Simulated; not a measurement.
# BSiH4 (doublet): one geometry, many settings at distance B1–H4 along a hydrogen transfer = 1.110 Å

What do other methods and options give for BSiH4 (doublet) at this geometry, and how long do they take?

The runs use an electronic-structure code, Gaussian basis; the settings change from run to run.

5 further runs of the same task are left out: 4 that didn't finish, 1 set aside as unsound or not needed.

### 1 The system

The geometry derives from fragments relaxed apart (PBE0/def2-TZVP) and kept rigid, so it is no stationary point. A hydrogen atom is moved between rigid fragments.

6 atoms, charge 0, spin multiplicity 2.

Atoms are counted from 1 here; the program's logs count them from 0.

Bond lengths: B1–H2 1.193 Å, B1–H3 1.193 Å, B1–H4 1.110 Å, Si5–H6 1.532 Å. Angles: H2–B1–H3 120.0°, H2–B1–H4 120.0°, H3–B1–H4 120.0°.

### 2 HF/cc-pVDZ

File in.yaml:

```yaml
crystal:
  periodic: [false, false, false]
  atoms:
    - {symbol: B, position_ang: [-2.295339, 0.034738, 0.000000]}
    - {symbol: H, position_ang: [-2.892072, 1.068310, 0.000000]}
    - {symbol: H, position_ang: [-2.892072, -0.998833, 0.000000]}
    - {symbol: H, position_ang: [-1.185339, 0.034738, 0.000000]}
    - {symbol: Si, position_ang: [1.080661, 0.034738, 0.000000]}
    - {symbol: H, position_ang: [1.477096, -1.444775, 0.000000]}
basis:
  gaussian: {orbitals: cc-pVDZ}
magnetization: {spin_polarized: false, initial_magnetization: 1}
hamiltonian: {xc: hf}
output: {orbitals: {seedname: orbitals}}
```

On the command line:

```sh
$ dft run in.yaml --threads 1 --pin off --events-out ev --progress --plain --max-ram 2393MiB
```

The log of the run:

```text
Functional definition: HF
  name "HF"
  cite "Fock, Z. Phys. 61, 126 (1930) doi:10.1007/BF01340294"
  parent pbe
  exchange = exact_x
  correlation = 0
488 factors; integrals over basis functions are off by at most 1.3e-3 eV
mean field evaluation 1: about -8590.6755 eV, gradient 1.5e1 eV
mean field evaluation 2: about -8590.7033 eV, gradient 1.5e1 eV
mean field evaluation 4: about -8593.4059 eV, gradient 3.4e0 eV
mean field evaluation 8: about -8593.5411 eV, gradient 2.1e-1 eV
mean field evaluation 16: about -8593.2443 eV, gradient 1.9e0 eV
mean field evaluation 32: about -8593.0022 eV, gradient 3.0e-1 eV
mean field evaluation 64: about -8584.4979 eV, gradient 7.8e0 eV
mean field evaluation 96: about -8593.5421 eV, gradient 2.3e-5 eV
mean field -8593.54213178 eV, -315.8068484309 hartree, gradient 2.3e-5 eV, S^2 0.750000; 3 other end points of the search recorded, 0 dependent functions left out
reference -8593.54213178 eV, -315.8068484309 hartree; 12, 11 occupied and 40, 41 virtual orbitals, 488 factors
Total energy: -8593.54213178 eV, -315.8068484309 hartree
```

Wall time 1.1 s (1 thread of Arm Neoverse N1, shared host).

### 3 CCSD on ROHF/6-31G

Changes to in.yaml since step 2:

```diff
@@ -10,5 +10,6 @@
 basis:
-  gaussian: {orbitals: cc-pVDZ}
+  gaussian: {orbitals: 6-31G, point_charges: [{charge: 1.00, position_ang: [5.545, -0.414, -0.559]}]}
 magnetization: {spin_polarized: false, initial_magnetization: 1}
-hamiltonian: {xc: hf}
-output: {orbitals: {seedname: orbitals}}
+hamiltonian: {pseudopotentials: {relativity: none}}
+correlation: {method: ccsd, electrons: outside_noble_gas}
+output: {forces: true}
```

The command is unchanged.

The log of the run (excerpt; [...] marks lines left out):

```text
Functional definition: HF
  name "HF"
  cite "Fock, Z. Phys. 61, 126 (1930) doi:10.1007/BF01340294"
  parent pbe
[...]
394 factors; integrals over basis functions are off by at most 2.6e-4 eV
[...]
mean field -8592.28510058 eV, -315.7606533864 hartree, gradient 1.9e-6 eV, S^2 0.750000; 6 other end points of the search recorded, 0 dependent functions left out
[...]
determinant -8592.28510058 eV, -315.7606533864 hartree, with singles and doubles -8595.54093294 eV, -315.8803030188 hartree
determinant -8591.93222300 eV, -315.7476853742 hartree, with singles and doubles -8595.22166001 eV, -315.8685699549 hartree
determinant -8588.97244680 eV, -315.6389156052 hartree, with singles and doubles -8592.32051915 eV, -315.7619549948 hartree
determinant -8592.28510058 eV, -315.7606533864 hartree, with singles and doubles -8595.54086614 eV, -315.8803005638 hartree
[...]
reference -8592.28510058 eV, -315.7606533864 hartree; 6, 5 occupied and 18, 19 virtual orbitals, 394 factors
second order -2.38495931 eV of doubles, -0.01726747 eV of singles
cycle   1  -3.25576762 eV  change   -2.1e-6 eV  update   1.9e-6
[...]
cycle   5  -3.25576800 eV  change   -3.5e-8 eV  update   1.2e-7
[...]
Total energy: -8595.54086858 eV, -315.8803006536 hartree
Atom 0 at    -2.295339     0.034738     0.000000 Å, force    -3.157670    -0.098718    -0.004509 eV/Å
Atom 1 at    -2.892072     1.068310     0.000000 Å, force     0.051034     0.177266     0.003163 eV/Å
Atom 2 at    -2.892072    -0.998833     0.000000 Å, force    -0.011663    -0.176318     0.001803 eV/Å
Atom 3 at    -1.185339     0.034738     0.000000 Å, force     3.100363    -0.063022    -0.041200 eV/Å
Atom 4 at     1.080661     0.034738     0.000000 Å, force     0.031074     1.105762     0.055272 eV/Å
Atom 5 at     1.477096    -1.444775     0.000000 Å, force    -0.019092    -0.943170     0.006714 eV/Å
Dipole moment:    -0.421681    -0.063288     0.029305 e Å
```

Run time: 3 s. Hardware: 1 thread of Arm Neoverse N1, shared host.

From the report: correlation -3.2558 eV; T1 0.012; largest double amplitude 0.08.

### 4 HF/cc-pVDZ

Changes to in.yaml since step 3:

```diff
@@ -10,6 +10,6 @@
 basis:
-  gaussian: {orbitals: 6-31G, point_charges: [{charge: 1.00, position_ang: [5.545, -0.414, -0.559]}]}
+  gaussian: {orbitals: cc-pVDZ}
 magnetization: {spin_polarized: false, initial_magnetization: 1}
-hamiltonian: {pseudopotentials: {relativity: none}}
-correlation: {method: ccsd, electrons: outside_noble_gas}
-output: {forces: true}
+hamiltonian: {xc: hf}
+scf: {lower_state_search: full}
+output: {forces: true, orbitals: {seedname: orbitals}}
```

The command is unchanged.

The log of the run (excerpt; [...] marks lines left out):

```text
Functional definition: HF
  name "HF"
  cite "Fock, Z. Phys. 61, 126 (1930) doi:10.1007/BF01340294"
  parent pbe
[...]
488 factors; integrals over basis functions are off by at most 1.3e-3 eV
[...]
mean field -8593.54213178 eV, -315.8068484309 hartree, gradient 2.3e-5 eV, S^2 0.750000; 8 other end points of the search recorded, 0 dependent functions left out
[...]
reference -8593.54213178 eV, -315.8068484309 hartree; 12, 11 occupied and 40, 41 virtual orbitals, 488 factors
Total energy: -8593.54213178 eV, -315.8068484309 hartree
Atom 0 at    -2.295339     0.034738     0.000000 Å, force    -3.001995    -0.124871     0.000000 eV/Å
Atom 1 at    -2.892072     1.068310     0.000000 Å, force     0.043622     0.089760    -0.000000 eV/Å
Atom 2 at    -2.892072    -0.998833     0.000000 Å, force    -0.026392    -0.083483    -0.000000 eV/Å
Atom 3 at    -1.185339     0.034738     0.000000 Å, force     2.652406    -0.042784     0.000000 eV/Å
Atom 4 at     1.080661     0.034738     0.000000 Å, force     0.598566     0.230390    -0.000000 eV/Å
Atom 5 at     1.477096    -1.444775     0.000000 Å, force    -0.266207    -0.069012     0.000000 eV/Å
Dipole moment:    -0.157712    -0.047364     0.000000 e Å
```

It took 1.8 s on 1 thread of Arm Neoverse N1, shared host.

### 5 NEVPT2(3,4)/6-31G

Changes to in.yaml since step 4:

```diff
@@ -10,6 +10,5 @@
 basis:
-  gaussian: {orbitals: cc-pVDZ}
+  gaussian: {orbitals: 6-31G}
 magnetization: {spin_polarized: false, initial_magnetization: 1}
-hamiltonian: {xc: hf}
-scf: {lower_state_search: full}
-output: {forces: true, orbitals: {seedname: orbitals}}
+correlation: {method: sc_nevpt2, electrons: outside_noble_gas, active_space: {window: {electrons: 3, orbitals: 4}}}
+accuracy: high
```

Same command.

The log of the run (excerpt; [...] marks lines left out):

```text
Functional definition: HF
  name "HF"
  cite "Fock, Z. Phys. 61, 126 (1930) doi:10.1007/BF01340294"
  parent pbe
[...]
694 factors; integrals over basis functions are off by at most 3.5e-9 eV
[...]
mean field -8592.29155360 eV, -315.7608905304 hartree, gradient 4.0e-8 eV, S^2 0.750000; 6 other end points of the search recorded, 0 dependent functions left out
reference -8592.29155360 eV, -315.7608905304 hartree; 12, 11 occupied and 18, 19 virtual orbitals, 694 factors
state -8592.81404388 eV, -315.7800916940 hartree
state -8592.81404388 eV, -315.7800916940 hartree; corrected -8594.83411177 eV, -315.8543278198 hartree
state -8592.67490190 eV, -315.7749783208 hartree
state -8592.67490190 eV, -315.7749783208 hartree; corrected -8594.80068314 eV, -315.8530993404 hartree
state -8592.81404388 eV, -315.7800916940 hartree; corrected -8594.83411177 eV, -315.8543278198 hartree
Total energy: -8594.83411177 eV, -315.8543278198 hartree
```

Run time: 3.9 s. Hardware: 1 thread of Arm Neoverse N1, shared host.

From the report: 12 determinants; active occupations 1.97, 1.00, 0.03, 0.00.

### 6 BCCD(T) on ROHF/6-31G*

Changes to in.yaml since step 5:

```diff
@@ -10,5 +10,4 @@
 basis:
-  gaussian: {orbitals: 6-31G}
+  gaussian: {orbitals: "6-31G*"}
 magnetization: {spin_polarized: false, initial_magnetization: 1}
-correlation: {method: sc_nevpt2, electrons: outside_noble_gas, active_space: {window: {electrons: 3, orbitals: 4}}}
-accuracy: high
+correlation: {method: bccd_t, electrons: outside_noble_gas}
```

Same command.

The log of the run (excerpt; [...] marks lines left out):

```text
Functional definition: HF
  name "HF"
  cite "Fock, Z. Phys. 61, 126 (1930) doi:10.1007/BF01340294"
  parent pbe
[...]
432 factors; integrals over basis functions are off by at most 9.8e-4 eV
[...]
mean field -8593.05062427 eV, -315.7887858629 hartree, gradient 3.6e-6 eV, S^2 0.750000; 7 other end points of the search recorded, 0 dependent functions left out
[...]
determinant -8593.05062427 eV, -315.7887858629 hartree, with singles and doubles -8597.75972993 eV, -315.9618423042 hartree
determinant -8592.49321224 eV, -315.7683013488 hartree, with singles and doubles -8597.26635425 eV, -315.9437110821 hartree
determinant -8589.58390610 eV, -315.6613863200 hartree, with singles and doubles -8594.46283859 eV, -315.8406837820 hartree
determinant -8593.05062427 eV, -315.7887858629 hartree, with singles and doubles -8597.75951044 eV, -315.9618342381 hartree
determinant -8592.49321224 eV, -315.7683013488 hartree, with singles and doubles -8597.26626344 eV, -315.9437077449 hartree
6 core orbitals not correlated: weight in the atoms' cores, before any rotation towards them, 1.000 or more for the frozen orbitals, at most 0.000 for the correlated occupied ones
reference -8593.05062427 eV, -315.7887858629 hartree; 6, 5 occupied and 30, 31 virtual orbitals, 432 factors
second order -3.59048703 eV of doubles, -0.05338452 eV of singles
cycle   1  -4.70806625 eV  change    8.2e-4 eV  update   3.8e-3
[...]
cycle   7  -4.70500022 eV  change   -1.2e-6 eV  update   1.4e-5
perturbative correction -0.09299944 eV, -0.0034176665 hartree
Total energy: -8597.84862394 eV, -315.9651090985 hartree
```

It took 5.5 s on 1 thread of Arm Neoverse N1, shared host.

From the report: correlation -4.7980 eV; largest double amplitude 0.07.

### 7 MRCISD+Q(5,6)/6-31G

Changes to in.yaml since step 6:

```diff
@@ -10,4 +10,4 @@
 basis:
-  gaussian: {orbitals: "6-31G*"}
+  gaussian: {orbitals: 6-31G}
 magnetization: {spin_polarized: false, initial_magnetization: 1}
-correlation: {method: bccd_t, electrons: outside_noble_gas}
+correlation: {method: fic_mrcisd_q, electrons: outside_noble_gas, active_space: {window: {electrons: 5, orbitals: 6}, states: [{multiplicity: 2, weights: [1, 0.5]}, {multiplicity: 4, weights: [1]}]}}
```

Same command.

The log of the run (excerpt; [...] marks lines left out):

```text
Functional definition: HF
  name "HF"
  cite "Fock, Z. Phys. 61, 126 (1930) doi:10.1007/BF01340294"
  parent pbe
[...]
656 factors; integrals over basis functions are off by at most 1.3e-7 eV
[...]
mean field -8592.29155358 eV, -315.7608905296 hartree, gradient 4.0e-6 eV, S^2 0.750000; 6 other end points of the search recorded, 0 dependent functions left out
reference -8592.29155358 eV, -315.7608905296 hartree; 12, 11 occupied and 18, 19 virtual orbitals, 656 factors
state -8593.15271127 eV, -315.7925374909 hartree
state -8592.61630988 eV, -315.7728251034 hartree
contracted CI cycle   1: correlation 0.00000000 eV, 0.0000000000 hartree, residual 1.09e1 eV
contracted CI cycle   2: correlation -2.24882702 eV, -0.0826428688 hartree, residual 1.49e0 eV
contracted CI cycle   3: correlation -2.30376657 eV, -0.0846618600 hartree, residual 3.88e-1 eV
[...]
contracted CI cycle   4: correlation -2.45281985 eV, -0.0901394668 hartree, residual 1.70e-1 eV
contracted CI cycle   5: correlation -2.45346984 eV, -0.0901633536 hartree, residual 5.72e-2 eV
contracted CI cycle   6: correlation -2.45354118 eV, -0.0901659752 hartree, residual 2.03e-2 eV
contracted CI cycle   7: correlation -2.45355050 eV, -0.0901663178 hartree, residual 7.21e-3 eV
contracted CI cycle   8: correlation -2.45355162 eV, -0.0901663591 hartree, residual 2.78e-3 eV
contracted CI cycle   9: correlation -2.45355176 eV, -0.0901663642 hartree, residual 9.25e-4 eV
state -8591.46645289 eV, -315.7305686385 hartree; corrected -8594.07736991 eV, -315.8265180692 hartree
state -8593.15271127 eV, -315.7925374909 hartree; corrected -8595.58303371 eV, -315.8818501935 hartree
state -8592.61630988 eV, -315.7728251034 hartree; corrected -8595.05167670 eV, -315.8623231836 hartree
state -8591.73424232 eV, -315.7404097187 hartree; corrected -8594.07067509 eV, -315.8262720391 hartree
Total energy: -8594.87181886 eV, -315.8557135298 hartree
```

Run time: 9 s. Hardware: 1 thread of Arm Neoverse N1, shared host.

From the report: 150 determinants; active occupations (of the averaged states) 1.97, 1.57, 0.81, 0.61, 0.03, 0.00.

### 8 CASSCF(3,2)/6-31G*

Changes to in.yaml since step 7:

```diff
@@ -10,4 +10,5 @@
 basis:
-  gaussian: {orbitals: 6-31G}
+  gaussian: {orbitals: "6-31G*"}
 magnetization: {spin_polarized: false, initial_magnetization: 1}
-correlation: {method: fic_mrcisd_q, electrons: outside_noble_gas, active_space: {window: {electrons: 5, orbitals: 6}, states: [{multiplicity: 2, weights: [1, 0.5]}, {multiplicity: 4, weights: [1]}]}}
+correlation: {active_space: {window: {electrons: 3, orbitals: 2}}}
+output: {forces: true}
```

The command is unchanged.

The log of the run (excerpt; [...] marks lines left out):

```text
Functional definition: HF
  name "HF"
  cite "Fock, Z. Phys. 61, 126 (1930) doi:10.1007/BF01340294"
  parent pbe
[...]
432 factors; integrals over basis functions are off by at most 9.8e-4 eV
[...]
mean field -8593.05062427 eV, -315.7887858629 hartree, gradient 3.6e-6 eV, S^2 0.750000; 6 other end points of the search recorded, 0 dependent functions left out
reference -8593.05062427 eV, -315.7887858629 hartree; 12, 11 occupied and 30, 31 virtual orbitals, 432 factors
state -8593.05062427 eV, -315.7887858629 hartree
[...]
Total energy: -8593.05062427 eV, -315.7887858629 hartree
Atom 0 at    -2.295339     0.034738     0.000000 Å, force    -3.006131    -0.106483    -0.000000 eV/Å
Atom 1 at    -2.892072     1.068310     0.000000 Å, force     0.178808    -0.139423     0.000000 eV/Å
Atom 2 at    -2.892072    -0.998833     0.000000 Å, force     0.112608     0.139925     0.000000 eV/Å
Atom 3 at    -1.185339     0.034738     0.000000 Å, force     2.368971    -0.062861    -0.000000 eV/Å
Atom 4 at     1.080661     0.034738     0.000000 Å, force     0.671638     0.041077     0.000000 eV/Å
Atom 5 at     1.477096    -1.444775     0.000000 Å, force    -0.325894     0.127766    -0.000000 eV/Å
Dipole moment:    -0.170049    -0.081702     0.000000 e Å
```

It took 2.3 s on 1 thread of Arm Neoverse N1, shared host.

From the report: 2 determinants; active occupations 2.00, 1.00. With so small a space the active step adds no correlation: the energy is the mean field's.

### 9 CCSDT(Q) on ROHF/STO-3G

Changes to in.yaml since step 8:

```diff
@@ -10,5 +10,5 @@
 basis:
-  gaussian: {orbitals: "6-31G*"}
+  gaussian: {orbitals: STO-3G, fitting: {mean_field: def2-universal-jkfit}}
 magnetization: {spin_polarized: false, initial_magnetization: 1}
-correlation: {active_space: {window: {electrons: 3, orbitals: 2}}}
-output: {forces: true}
+hamiltonian: {pseudopotentials: {relativity: scalar}}
+correlation: {method: ccsdt_q, electrons: outside_noble_gas, diis_vectors: 12}
```

Launched as before.

The log of the run (excerpt; [...] marks lines left out):

```text
Functional definition: HF
  name "HF"
  cite "Fock, Z. Phys. 61, 126 (1930) doi:10.1007/BF01340294"
  parent pbe
[...]
275 factors; integrals over basis functions are off by at most 7.5e-3 eV
[...]
mean field -8506.00899033 eV, -312.5900648148 hartree, gradient 7.7e-7 eV, S^2 0.750000; 6 other end points of the search recorded, 0 dependent functions left out
[...]
determinant -8506.00899033 eV, -312.5900648148 hartree, with singles and doubles -8508.35601842 eV, -312.6763165062 hartree
determinant -8505.73277123 eV, -312.5799139500 hartree, with singles and doubles -8508.09878221 eV, -312.6668632497 hartree
determinant -8506.00899033 eV, -312.5900648148 hartree, with singles and doubles -8508.35606930 eV, -312.6763183759 hartree
determinant -8505.73277123 eV, -312.5799139500 hartree, with singles and doubles -8508.09879180 eV, -312.6668636023 hartree
6 core orbitals not correlated: weight in the atoms' cores, before any rotation towards them, 1.000 or more for the frozen orbitals, at most 0.000 for the correlated occupied ones
reference -8506.00899033 eV, -312.5900648148 hartree; 6, 5 occupied and 6, 7 virtual orbitals, 275 factors
second order -1.54715463 eV of doubles, -0.01117505 eV of singles
cycle   1  -2.05828374 eV  change   -5.0e-1 eV  update   6.0e-2
[...]
cycle  17  -2.35919045 eV  change   -3.3e-7 eV  update   1.3e-6
perturbative correction -0.00062471 eV, -0.0000229576 hartree
Total energy: -8508.36880549 eV, -312.6767864224 hartree
Relativity: scalar
```

Run time: 3.5 s. Hardware: 1 thread of Arm Neoverse N1, shared host.

From the report: correlation -2.3598 eV; T1 0.008; largest double amplitude 0.10.

### 10 All runs side by side

Where basis and cores are those of an earlier UCCSDT(Q)/cc-pVDZ run (-8599.4486 eV), and the state is the same kind, the miss against it is given.

```csv
level,correlated,functions,energy (eV),from UCCSDT(Q) (meV),time
HF/cc-pVDZ,,52,-8593.5421,5906.4,1.1 s
CCSD on ROHF/6-31G (beside a point charge),outside noble gas,30,-8595.5409,,3 s
HF/cc-pVDZ,,52,-8593.5421,5906.4,1.8 s
"NEVPT2(3,4)/6-31G",outside noble gas,30,-8594.8341,,3.9 s
BCCD(T) on ROHF/6-31G*,outside noble gas,42,-8597.8486,,5.5 s
"MRCISD+Q(5,6)/6-31G (mean of several states)",outside noble gas,30,-8594.8718,,9 s
"CASSCF(3,2)/6-31G*",,42,-8593.0506,,2.3 s
CCSDT(Q) on ROHF/STO-3G (relativity set),outside noble gas,18,-8508.3688,,3.5 s
```

### 11 Summary of results

| quantity | value |
| --- | --- |
| runs | 8 |
| quickest | HF/cc-pVDZ, 1.1 s |
| slowest | MRCISD+Q(5,6)/6-31G (mean of several states), 9 s |

Total energies in different bases, with other cores or another treatment of relativity can't be set against each other. MRCISD+Q(5,6)/6-31G (mean of several states) took 8 times as long as HF/cc-pVDZ; the jobs differ in more than the method. Hartree-Fock, CASSCF and CASCI lack dynamic correlation by design.
